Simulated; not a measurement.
Q: BN (zinc blende, F-43m) is relaxed with the unnamed program at the PBEsol level (PAW). What lattice parameters of the conventional cell result?

A: a = 3.606 Å.

Q: Is it a metal or does it have a gap at this level?

A: A gap of 4.30 eV, indirect.

Measured, for comparison: gap (eV) 6.20 [room temperature; 300 K; as given in arXiv:1206.3780] against 4.30; a (Å) 3.593 [static lattice; 0 K; as given in Tamar Goldzak, Xiao Wang, Hong-Zhou Ye et al., The Journal of Chemical Physics (2022), arXiv:2208.04865] against 3.606. The calculation is for a static lattice.

The cell was relaxed with PBEsol under the symmetry of its start.

Potentials: the later of the program's two PAW sets.
